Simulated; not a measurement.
System: fcc Al. Method: PBE (plane waves, PAW).

Run with plane-wave cutoff 500 eV, 3×3×3 k mesh, Fermi–Dirac smearing 0.1 eV, cell of 256 sites, scalar-relativistic PAW data made under PBE.

Q: Predict the vacancy formation energy and vacancy formation energy before relaxation.

A: 
- vacancy formation energy = 0.69 eV
- vacancy formation energy before relaxation = 0.75 eV

Measured, for comparison: vacancy formation energy 0.66 eV (not corrected to a static lattice, monovacancy; as tabulated in Garrity and Choudhary (2023), arXiv:2112.11585). Computed (rounded) less measured: vacancy formation energy +0.030 eV.

Note: energies are extrapolated to zero smearing, and mesh and cell size move such values by some hundredths of an eV or more.
